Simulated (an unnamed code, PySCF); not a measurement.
For rock-salt LiCl, PBE0 (PAW; the unnamed code) gives:

- equilibrium lattice constant a: 5.110 Å
- bulk modulus B0: 34.0 GPa

**Question.** What does CCSD(T) (PySCF, GTH pseudopotentials with an all-electron correction, Gaussian basis) give for the same quantities?

**Answer.** 
- lattice constant a: 5.061 ± 0.026 Å (falls by 1.0 %)
- bulk modulus: 35.7 ± 2.7 GPa (increases by 5.0 %, which is within the numerical uncertainty of the CCSD(T) value)

For comparison: lattice constant a 5.07 Å (measured, static lattice: zero-point anharmonic expansion removed, our sources range from 5.056 to 5.072; as tabulated in Mejia-Rodriguez and Trickey (2018), arXiv:1807.09216); bulk modulus 38.7 GPa (measured, 0 K value with the zero-point phonon effect removed, our sources range from 37.3 to 38.7; as tabulated in Mejia-Rodriguez and Trickey (2018), arXiv:1807.09216).

Changes are worked out from the printed values.

Unless a cell is named, each level is at its own relaxed cell (PBE0 16.68, CCSD(T) 16.20 Å³/atom).

The unnamed code's density-functional and Hartree–Fock values are scalar-relativistic unless marked +SOC, with PAW data made under PBE.
